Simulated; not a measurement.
# N₂ (triplet): wave-function methods side by side at distance N1–N2 = 1.529 Å, 6-31G

How much of the correlation energy of N₂ (triplet) does each wave-function method recover here?

The runs use an electronic-structure code, Gaussian basis; 6-31G, core rule «outside noble gas», up to 2 orbitals frozen.

To be run: UHF; CCSD(T) on ROHF; CCSD(T) on UHF; BCCD(T) on ROHF; CISD as a restricted active space (open shells left free, so some higher excitations enter); CCSDT(Q) on ROHF; CCSDT(Q) on UHF; CISDTQ; CCSDTQ on ROHF; CCSDTQ on UHF; CASSCF and MRCISD+Q, 4 electrons in 4 orbitals; CASSCF and NEVPT2, 4 electrons in 4 orbitals; CASSCF and MRCISD+Q, 10 electrons in 8 orbitals; CASSCF and NEVPT2, 10 electrons in 8 orbitals; Full CI.

36 further runs of the same task are left out: 4 for a known fault of the program, 23 that didn't finish, 9 set aside as unsound or not needed. Runs told in other sessions of the task aren't counted.

### 1 What is computed

The geometry derives from a PBE0/def2-TZVP stationary point (not a proven minimum). One bond is set to the value named and the two fragments are kept rigid.

2 atoms, charge 0, spin multiplicity 3.

Atoms are counted from 1 here; the program's logs count them from 0.

Bond lengths: N1–N2 1.529 Å.

Coordinates:

```xyz
2
charge 0, multiplicity 3
N     0.0000    0.0000    0.0000
N     0.0000    0.0000    1.5290
```

In the tables R marks a restricted open-shell determinant and U an unrestricted one; 'pair' is the active space of 4 electrons in 4 orbitals; 'valence' is the active space of 10 electrons in 8 orbitals; energies count from the table's Hartree-Fock row.

### 2 UHF

File in.yaml:

```yaml
crystal:
  periodic: [false, false, false]
  atoms:
    - {symbol: N, position_ang: [0.000000, 0.000000, 0.000000]}
    - {symbol: N, position_ang: [0.000000, 0.000000, 1.529000]}
basis:
  gaussian: {orbitals: 6-31G}
magnetization: {spin_polarized: true, initial_magnetization: 2}
hamiltonian: {xc: hf}
output: {orbitals: {seedname: orbitals}}
```

Launch:

```sh
$ dft run in.yaml --threads 1 --pin off --events-out ev --progress --plain --max-ram 2393MiB
```

Log:

```text
Functional definition: HF
  name "HF"
  cite "Fock, Z. Phys. 61, 126 (1930) doi:10.1007/BF01340294"
  parent pbe
  exchange = exact_x
  correlation = 0
267 factors; integrals over basis functions are off by at most 6.4e-5 eV
mean field evaluation 1: about -2954.4759 eV, gradient 7.0e0 eV
mean field evaluation 2: about -2954.4807 eV, gradient 7.0e0 eV
mean field evaluation 4: about -2954.8219 eV, gradient 7.6e-1 eV
mean field evaluation 8: about -2954.8284 eV, gradient 2.9e-5 eV
mean field evaluation 16: about -2954.8665 eV, gradient 7.5e-1 eV
mean field evaluation 32: about -2957.3076 eV, gradient 8.2e-1 eV
mean field evaluation 64: about -2954.4759 eV, gradient 7.0e0 eV
mean field evaluation 96: about -2954.7163 eV, gradient 1.2e1 eV
mean field evaluation 128: about -2955.6283 eV, gradient 7.6e-1 eV
mean field -2957.32125278 eV, -108.6795514952 hartree, gradient 2.7e-5 eV, S^2 2.840408; 8 other end points of the search recorded, 0 dependent functions left out
reference -2957.32125278 eV, -108.6795514952 hartree; 8, 6 occupied and 10, 12 virtual orbitals, 267 factors
Total energy: -2957.32125278 eV, -108.6795514952 hartree
```

It took 0.24 s on 1 thread of Arm Neoverse V1, shared host.

From the report: ⟨S²⟩ of the determinant 2.840 (pure triplet: 2.00). The determinant of HF (⟨S²⟩ 2.84) is far from a pure spin state, so its energy mixes those of several spin states; that is harmless only where they are near-degenerate.

### 3 CCSD(T) on ROHF

File in.yaml:

```yaml
crystal:
  periodic: [false, false, false]
  atoms:
    - {symbol: N, position_ang: [0.000000, 0.000000, 0.000000]}
    - {symbol: N, position_ang: [0.000000, 0.000000, 1.529000]}
basis:
  gaussian: {orbitals: 6-31G}
magnetization: {spin_polarized: false, initial_magnetization: 2}
correlation: {method: ccsd_t, electrons: outside_noble_gas}
```

Same command.

Log (excerpt; [...] marks lines left out):

```text
Functional definition: HF
  name "HF"
  cite "Fock, Z. Phys. 61, 126 (1930) doi:10.1007/BF01340294"
  parent pbe
[...]
267 factors; integrals over basis functions are off by at most 6.4e-5 eV
[...]
mean field -2955.76215669 eV, -108.6222557710 hartree, gradient 1.5e-6 eV, S^2 2.000000; 9 other end points of the search recorded, 0 dependent functions left out
[...]
determinant -2955.76215669 eV, -108.6222557710 hartree, with singles and doubles -2962.12155408 eV, -108.8559593142 hartree
determinant -2955.43590748 eV, -108.6102663337 hartree, with singles and doubles -2960.80986463 eV, -108.8077556160 hartree
determinant -2954.59734533 eV, -108.5794497428 hartree, with singles and doubles -2960.80593994 eV, -108.8076113865 hartree
determinant -2953.19505756 eV, -108.5279166179 hartree, with singles and doubles -2960.48617391 eV, -108.7958602018 hartree
[...]
determinant -2955.59331289 eV, -108.6160508757 hartree, with singles and doubles -2962.09309251 eV, -108.8549133708 hartree
determinant -2955.59331289 eV, -108.6160508757 hartree, with singles and doubles -2962.29488264 eV, -108.8623290216 hartree
unrestricted determinant -2957.32125278 eV, -108.6795514952 hartree, S^2 2.8404
2 core orbitals not correlated: weight in the atoms' cores, before any rotation towards them, 1.000 or more for the frozen orbitals, at most 0.000 for the correlated occupied ones
reference -2955.76215669 eV, -108.6222557710 hartree; 6, 4 occupied and 10, 12 virtual orbitals, 267 factors
second order -6.06418560 eV of doubles, -0.03132446 eV of singles
cycle   1  -5.64619727 eV  change    1.4e-1 eV  update   9.2e-2
[...]
cycle  14  -6.53609906 eV  change    3.3e-6 eV  update   5.5e-6
perturbative correction -0.56287796 eV, -0.0206853836 hartree
WARN: the results are in doubt because among natural orbitals full CI differs from the method by -0.119 eV
Total energy: -2962.86113372 eV, -108.8831383647 hartree
In doubt: among natural orbitals full CI differs from the method by -0.119 eV
```

Run time: 1.1 s. Hardware: 1 thread of Arm Neoverse V1, shared host.

From the report: correlation -7.0990 eV; T1 0.021; largest double amplitude 0.42. Mind the lines of doubt at the end of the log.

### 4 CCSD(T) on UHF

Edit in.yaml of step 3 so:

```diff
@@ -7,3 +7,3 @@
   gaussian: {orbitals: 6-31G}
-magnetization: {spin_polarized: false, initial_magnetization: 2}
+magnetization: {spin_polarized: true, initial_magnetization: 2}
 correlation: {method: ccsd_t, electrons: outside_noble_gas}
```

Same command.

Log (excerpt; [...] marks lines left out):

```text
Functional definition: HF
  name "HF"
  cite "Fock, Z. Phys. 61, 126 (1930) doi:10.1007/BF01340294"
  parent pbe
[...]
267 factors; integrals over basis functions are off by at most 6.4e-5 eV
[...]
mean field -2957.32125278 eV, -108.6795514952 hartree, gradient 8.5e-6 eV, S^2 2.840408; 17 other end points of the search recorded, 0 dependent functions left out
determinant -2957.32125278 eV, -108.6795514952 hartree, with singles and doubles -2962.07497604 eV, -108.8542476029 hartree
determinant -2955.64774624 eV, -108.6180512642 hartree, with singles and doubles -2960.40219104 eV, -108.7927738882 hartree
determinant -2955.62883365 eV, -108.6173562395 hartree, with singles and doubles -2960.80382241 eV, -108.8075335686 hartree
determinant -2954.82835096 eV, -108.5879390433 hartree, with singles and doubles -2960.82465207 eV, -108.8082990447 hartree
[...]
determinant -2954.82835096 eV, -108.5879390433 hartree, with singles and doubles -2960.84610231 eV, -108.8090873264 hartree
determinant -2953.93575124 eV, -108.5551366084 hartree, with singles and doubles -2960.60370619 eV, -108.8001794332 hartree
determinant -2953.80745110 eV, -108.5504216652 hartree, with singles and doubles -2958.12012662 eV, -108.7089095674 hartree
determinant -2955.81885447 eV, -108.6243393758 hartree, with singles and doubles -2962.12118650 eV, -108.8559458060 hartree
2 core orbitals not correlated: weight in the atoms' cores, before any rotation towards them, 1.000 or more for the frozen orbitals, at most 0.000 for the correlated occupied ones
reference -2957.32125278 eV, -108.6795514952 hartree; 6, 4 occupied and 10, 12 virtual orbitals, 267 factors
second order -3.22183384 eV of doubles, -0.00000000 eV of singles
cycle   1  -5.05647925 eV  change   -5.4e-6 eV  update   2.6e-6
perturbative correction -0.52871269 eV, -0.0194298330 hartree
WARN: these amplitudes may be one of several solutions (largest doubles amplitude 0.51, level shift 0.00 eV)
Total energy: -2962.90644472 eV, -108.8848035133 hartree
```

Wall time 1.6 s (1 thread of Arm Neoverse V1, shared host).

From the report: ⟨S²⟩ of the determinant 2.840 (pure triplet: 2.00); correlation -5.5852 eV; T1 0.106; largest double amplitude 0.51. The determinant of CCSD(T) (⟨S²⟩ 2.84) is far from a pure spin state, so its energy mixes those of several spin states; high orders of coupled cluster remove much of that, low ones don't. The report flags that the cluster equations may have other roots.

### 5 BCCD(T) on ROHF

File in.yaml:

```yaml
crystal:
  periodic: [false, false, false]
  atoms:
    - {symbol: N, position_ang: [0.000000, 0.000000, 0.000000]}
    - {symbol: N, position_ang: [0.000000, 0.000000, 1.529000]}
basis:
  gaussian: {orbitals: 6-31G}
magnetization: {spin_polarized: false, initial_magnetization: 2}
correlation: {method: bccd_t, electrons: outside_noble_gas}
```

The command is unchanged.

Log (excerpt; [...] marks lines left out):

```text
Functional definition: HF
  name "HF"
  cite "Fock, Z. Phys. 61, 126 (1930) doi:10.1007/BF01340294"
  parent pbe
[...]
267 factors; integrals over basis functions are off by at most 6.4e-5 eV
[...]
mean field -2955.76215669 eV, -108.6222557710 hartree, gradient 1.5e-6 eV, S^2 2.000000; 9 other end points of the search recorded, 0 dependent functions left out
[...]
determinant -2955.76215669 eV, -108.6222557710 hartree, with singles and doubles -2962.12155408 eV, -108.8559593142 hartree
determinant -2955.43590748 eV, -108.6102663337 hartree, with singles and doubles -2960.80986463 eV, -108.8077556160 hartree
determinant -2954.59734533 eV, -108.5794497428 hartree, with singles and doubles -2960.80593994 eV, -108.8076113865 hartree
determinant -2953.19505756 eV, -108.5279166179 hartree, with singles and doubles -2960.48617391 eV, -108.7958602018 hartree
[...]
determinant -2955.59331289 eV, -108.6160508757 hartree, with singles and doubles -2962.09309251 eV, -108.8549133708 hartree
determinant -2955.59331289 eV, -108.6160508757 hartree, with singles and doubles -2962.29488264 eV, -108.8623290216 hartree
unrestricted determinant -2957.32125278 eV, -108.6795514952 hartree, S^2 2.8404
2 core orbitals not correlated: weight in the atoms' cores, before any rotation towards them, 1.000 or more for the frozen orbitals, at most 0.000 for the correlated occupied ones
reference -2955.76215669 eV, -108.6222557710 hartree; 6, 4 occupied and 10, 12 virtual orbitals, 267 factors
second order -6.06418560 eV of doubles, -0.03132446 eV of singles
cycle   1  -6.48382725 eV  change    5.2e-2 eV  update   6.7e-3
[...]
cycle  12  -6.51926805 eV  change   -2.7e-6 eV  update   3.0e-6
perturbative correction -0.59003671 eV, -0.0216834491 hartree
WARN: the results are in doubt because among natural orbitals full CI differs from the method by -0.120 eV
Total energy: -2962.87146146 eV, -108.8835179021 hartree
In doubt: among natural orbitals full CI differs from the method by -0.120 eV
```

It took 1.2 s on 1 thread of Arm Neoverse V1, shared host.

From the report: correlation -7.1093 eV; largest double amplitude 0.44. Mind the lines of doubt at the end of the log.

### 6 CISD as a restricted active space (open shells left free, so some higher excitations enter)

Edit in.yaml of step 5 so:

```diff
@@ -8,2 +8,2 @@
 magnetization: {spin_polarized: false, initial_magnetization: 2}
-correlation: {method: bccd_t, electrons: outside_noble_gas}
+correlation: {active_space: {ras: {orbitals: [4, 2, 10], electrons: 10, max_holes: 2, max_particles: 2}, fixed_orbitals: true}}
```

Same command.

Log:

```text
Functional definition: HF
  name "HF"
  cite "Fock, Z. Phys. 61, 126 (1930) doi:10.1007/BF01340294"
  parent pbe
  exchange = exact_x
  correlation = 0
267 factors; integrals over basis functions are off by at most 6.4e-5 eV
mean field evaluation 1: about -2954.2957 eV, gradient 8.7e0 eV
mean field evaluation 2: about -2954.2997 eV, gradient 8.7e0 eV
mean field evaluation 4: about -2954.5966 eV, gradient 4.7e-1 eV
mean field evaluation 8: about -2954.5973 eV, gradient 5.5e-4 eV
mean field evaluation 16: about -2954.7904 eV, gradient 1.3e0 eV
mean field evaluation 32: about -2955.7622 eV, gradient 1.3e-4 eV
mean field evaluation 64: about -2955.7651 eV, gradient 4.9e-1 eV
mean field evaluation 96: about -2954.5973 eV, gradient 2.0e-5 eV
mean field -2955.76215669 eV, -108.6222557710 hartree, gradient 1.5e-6 eV, S^2 2.000000; 8 other end points of the search recorded, 0 dependent functions left out
reference -2955.76215669 eV, -108.6222557710 hartree; 8, 6 occupied and 10, 12 virtual orbitals, 267 factors
state -2961.72749778 eV, -108.8414780125 hartree
Total energy: -2961.72749778 eV, -108.8414780125 hartree
```

Run time: 1.1 s. Hardware: 1 thread of Arm Neoverse V1, shared host.

From the report: 2,280 determinants.

### 7 CCSDT(Q) on ROHF

Edit in.yaml of step 6 so:

```diff
@@ -8,2 +8,2 @@
 magnetization: {spin_polarized: false, initial_magnetization: 2}
-correlation: {active_space: {ras: {orbitals: [4, 2, 10], electrons: 10, max_holes: 2, max_particles: 2}, fixed_orbitals: true}}
+correlation: {method: ccsdt_q, electrons: outside_noble_gas}
```

The command is unchanged.

Log (excerpt; [...] marks lines left out):

```text
Functional definition: HF
  name "HF"
  cite "Fock, Z. Phys. 61, 126 (1930) doi:10.1007/BF01340294"
  parent pbe
[...]
404 factors; integrals over basis functions are off by at most 2.0e-8 eV
[...]
mean field -2955.76219018 eV, -108.6222570014 hartree, gradient 2.2e-6 eV, S^2 2.000000; 8 other end points of the search recorded, 0 dependent functions left out
[...]
determinant -2955.76219018 eV, -108.6222570014 hartree, with singles and doubles -2962.12157827 eV, -108.8559602032 hartree
determinant -2955.43598542 eV, -108.6102691977 hartree, with singles and doubles -2960.80995440 eV, -108.8077589150 hartree
determinant -2954.59743007 eV, -108.5794528571 hartree, with singles and doubles -2960.80603250 eV, -108.8076147881 hartree
determinant -2953.19515423 eV, -108.5279201706 hartree, with singles and doubles -2960.48626997 eV, -108.7958637317 hartree
determinant -2955.76219018 eV, -108.6222570014 hartree, with singles and doubles -2962.29827254 eV, -108.8624535979 hartree
determinant -2955.59334000 eV, -108.6160518718 hartree, with singles and doubles -2962.09311381 eV, -108.8549141538 hartree
determinant -2955.59334000 eV, -108.6160518718 hartree, with singles and doubles -2962.29490671 eV, -108.8623299058 hartree
unrestricted determinant -2957.32132334 eV, -108.6795540883 hartree, S^2 2.8404
2 core orbitals not correlated: weight in the atoms' cores, before any rotation towards them, 1.000 or more for the frozen orbitals, at most 0.000 for the correlated occupied ones
reference -2955.76219018 eV, -108.6222570014 hartree; 6, 4 occupied and 10, 12 virtual orbitals, 404 factors
second order -6.06421072 eV of doubles, -0.03132492 eV of singles
cycle   1  -5.64620615 eV  change    1.4e-1 eV  update   1.0e-1
[...]
cycle  23  -7.28053956 eV  change    9.7e-7 eV  update   5.6e-7
perturbative correction -0.15717811 eV, -0.0057761890 hartree
WARN: these amplitudes may be one of several solutions (largest doubles amplitude 0.96, level shift 1.30 eV)
Total energy: -2963.19990784 eV, -108.8955880841 hartree
```

It took 4.3 s on 1 thread of Arm Neoverse V1, shared host.

From the report: correlation -7.4377 eV; T1 0.021; largest double amplitude 0.96. The report flags that the cluster equations may have other roots.

### 8 CCSDT(Q) on UHF

Edit in.yaml of step 7 so:

```diff
@@ -7,3 +7,3 @@
   gaussian: {orbitals: 6-31G}
-magnetization: {spin_polarized: false, initial_magnetization: 2}
+magnetization: {spin_polarized: true, initial_magnetization: 2}
 correlation: {method: ccsdt_q, electrons: outside_noble_gas}
```

The command is unchanged.

Log (excerpt; [...] marks lines left out):

```text
Functional definition: HF
  name "HF"
  cite "Fock, Z. Phys. 61, 126 (1930) doi:10.1007/BF01340294"
  parent pbe
[...]
404 factors; integrals over basis functions are off by at most 2.0e-8 eV
[...]
mean field -2957.32132334 eV, -108.6795540883 hartree, gradient 8.5e-6 eV, S^2 2.840413; 17 other end points of the search recorded, 0 dependent functions left out
determinant -2957.32132334 eV, -108.6795540883 hartree, with singles and doubles -2962.07499315 eV, -108.8542482318 hartree
determinant -2955.64783913 eV, -108.6180546780 hartree, with singles and doubles -2960.40228492 eV, -108.7927773381 hartree
determinant -2955.62891417 eV, -108.6173591984 hartree, with singles and doubles -2960.80391455 eV, -108.8075369546 hartree
determinant -2954.82843962 eV, -108.5879423013 hartree, with singles and doubles -2960.82474636 eV, -108.8083025098 hartree
[...]
determinant -2953.93583566 eV, -108.5551397110 hartree, with singles and doubles -2960.60379880 eV, -108.8001828366 hartree
determinant -2953.80761718 eV, -108.5504277688 hartree, with singles and doubles -2958.12028776 eV, -108.7089154891 hartree
determinant -2955.81888894 eV, -108.6243406427 hartree, with singles and doubles -2962.12120326 eV, -108.8559464218 hartree
2 core orbitals not correlated: weight in the atoms' cores, before any rotation towards them, 1.000 or more for the frozen orbitals, at most 0.000 for the correlated occupied ones
reference -2957.32132334 eV, -108.6795540883 hartree; 6, 4 occupied and 10, 12 virtual orbitals, 404 factors
second order -3.22182525 eV of doubles, -0.00000000 eV of singles
cycle   1  -3.58893399 eV  change   -3.7e-1 eV  update   9.6e-2
[...]
cycle  34  -5.77001297 eV  change   -2.5e-7 eV  update   2.3e-7
perturbative correction -0.12505550 eV, -0.0045957048 hartree
WARN: these amplitudes may be one of several solutions (largest doubles amplitude 1.17, level shift 0.00 eV)
Total energy: -2963.21639181 eV, -108.8961938588 hartree
```

Run time: 4.8 s. Hardware: 1 thread of Arm Neoverse V1, shared host.

From the report: ⟨S²⟩ of the determinant 2.840 (pure triplet: 2.00); correlation -5.8951 eV; T1 0.114; largest double amplitude 1.17. The determinant of CCSDT(Q) (⟨S²⟩ 2.84) is far from a pure spin state, so its energy mixes those of several spin states; high orders of coupled cluster remove much of that, low ones don't. The report flags that the cluster equations may have other roots.

### 9 CISDTQ

File in.yaml:

```yaml
crystal:
  periodic: [false, false, false]
  atoms:
    - {symbol: N, position_ang: [0.000000, 0.000000, 0.000000]}
    - {symbol: N, position_ang: [0.000000, 0.000000, 1.529000]}
basis:
  gaussian: {orbitals: 6-31G}
magnetization: {spin_polarized: false, initial_magnetization: 2}
correlation: {active_space: {ras: {orbitals: [4, 2, 10], electrons: 10, max_holes: 4, max_particles: 4}, fixed_orbitals: true}}
```

The command is unchanged.

Log:

```text
Functional definition: HF
  name "HF"
  cite "Fock, Z. Phys. 61, 126 (1930) doi:10.1007/BF01340294"
  parent pbe
  exchange = exact_x
  correlation = 0
267 factors; integrals over basis functions are off by at most 6.4e-5 eV
mean field evaluation 1: about -2954.2957 eV, gradient 8.7e0 eV
mean field evaluation 2: about -2954.2997 eV, gradient 8.7e0 eV
mean field evaluation 4: about -2954.5966 eV, gradient 4.7e-1 eV
mean field evaluation 8: about -2954.5973 eV, gradient 5.5e-4 eV
mean field evaluation 16: about -2954.7904 eV, gradient 1.3e0 eV
mean field evaluation 32: about -2955.7622 eV, gradient 1.3e-4 eV
mean field evaluation 64: about -2955.7651 eV, gradient 4.9e-1 eV
mean field evaluation 96: about -2954.5973 eV, gradient 2.0e-5 eV
mean field -2955.76215669 eV, -108.6222557710 hartree, gradient 1.5e-6 eV, S^2 2.000000; 8 other end points of the search recorded, 0 dependent functions left out
reference -2955.76215669 eV, -108.6222557710 hartree; 8, 6 occupied and 10, 12 virtual orbitals, 267 factors
state -2963.04090278 eV, -108.8897447558 hartree
Total energy: -2963.04090278 eV, -108.8897447558 hartree
```

Wall time 9.5 s (1 thread of Arm Neoverse V1, shared host).

From the report: 163,704 determinants.

### 10 CCSDTQ on ROHF

Edit in.yaml of step 9 so:

```diff
@@ -8,2 +8,2 @@
 magnetization: {spin_polarized: false, initial_magnetization: 2}
-correlation: {active_space: {ras: {orbitals: [4, 2, 10], electrons: 10, max_holes: 4, max_particles: 4}, fixed_orbitals: true}}
+correlation: {method: ccsdtq, electrons: outside_noble_gas}
```

Launched as before.

Log (excerpt; [...] marks lines left out):

```text
Functional definition: HF
  name "HF"
  cite "Fock, Z. Phys. 61, 126 (1930) doi:10.1007/BF01340294"
  parent pbe
[...]
404 factors; integrals over basis functions are off by at most 2.0e-8 eV
[...]
mean field -2955.76219018 eV, -108.6222570014 hartree, gradient 2.2e-6 eV, S^2 2.000000; 8 other end points of the search recorded, 0 dependent functions left out
[...]
determinant -2955.76219018 eV, -108.6222570014 hartree, with singles and doubles -2962.12157827 eV, -108.8559602032 hartree
determinant -2955.43598542 eV, -108.6102691977 hartree, with singles and doubles -2960.80995440 eV, -108.8077589150 hartree
determinant -2954.59743007 eV, -108.5794528571 hartree, with singles and doubles -2960.80603250 eV, -108.8076147881 hartree
determinant -2953.19515423 eV, -108.5279201706 hartree, with singles and doubles -2960.48626997 eV, -108.7958637317 hartree
determinant -2955.76219018 eV, -108.6222570014 hartree, with singles and doubles -2962.29827254 eV, -108.8624535979 hartree
determinant -2955.59334000 eV, -108.6160518718 hartree, with singles and doubles -2962.09311381 eV, -108.8549141538 hartree
determinant -2955.59334000 eV, -108.6160518718 hartree, with singles and doubles -2962.29490671 eV, -108.8623299058 hartree
unrestricted determinant -2957.32132334 eV, -108.6795540883 hartree, S^2 2.8404
2 core orbitals not correlated: weight in the atoms' cores, before any rotation towards them, 1.000 or more for the frozen orbitals, at most 0.000 for the correlated occupied ones
reference -2955.76219018 eV, -108.6222570014 hartree; 6, 4 occupied and 10, 12 virtual orbitals, 404 factors
second order -6.06421072 eV of doubles, -0.03132492 eV of singles
cycle   1  -5.64620615 eV  change    1.4e-1 eV  update   1.1e-1
[...]
cycle  26  -7.33256390 eV  change   -3.1e-7 eV  update   4.4e-7
WARN: these amplitudes may be one of several solutions (largest doubles amplitude 0.98, level shift 1.30 eV)
Total energy: -2963.09475407 eV, -108.8917237545 hartree
```

Run time: 44 s. Hardware: 1 thread of Arm Neoverse V1, shared host; peak memory 0.35 GiB.

From the report: correlation -7.3326 eV; T1 0.021; largest double amplitude 0.98. The report flags that the cluster equations may have other roots.

(Part 1 of 2 ends here.)
